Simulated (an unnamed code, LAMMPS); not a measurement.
# How well does each level of theory give the zone-centre LO phonon frequency of rock-salt NaCl?

Reference value: 265 cm⁻¹ (measured, temperature not stated, not corrected to a static lattice; as tabulated in arXiv:2311.05107).

### Question
Put these levels in order of the zone-centre LO phonon frequency that they give for rock-salt NaCl, smallest first: LDA (unnamed code), PBE (unnamed code), PBEsol (unnamed code), ionic model joung2008 (rigid ions, set for SPC/E water, LAMMPS), r²SCAN (unnamed code).

### Answer
PBE (246 cm⁻¹), PBEsol (255 cm⁻¹), r²SCAN (262 cm⁻¹), LDA (270 cm⁻¹), ionic model joung2008 (355 cm⁻¹)

Unless a cell is named, each level is at its own relaxed cell (ionic model joung2008 23.40, LDA 20.39, PBE 23.10, PBEsol 21.97, r²SCAN 22.04 Å³/atom).

Differences against the reference: ionic model joung2008 +34 %, LDA +1.9 %, PBE -7.2 %, PBEsol -3.8 %, r²SCAN -1.1 %.

The measured value isn't corrected to a static lattice, so vibrations enter the comparison.  Rigid ions have no electronic screening (ε∞ = 1). Each level is taken at its own relaxed cell. Cutoffs differ between the levels. The unnamed code's density-functional and Hartree–Fock values are scalar-relativistic unless marked +SOC, with PAW data made under PBE.

Empirical potentials (ionic model joung2008) are fitted to chosen data, which need not cover the solid at hand: agreement can be built in, and what lay outside the fit can be far off.

Differences are worked out from the printed values.
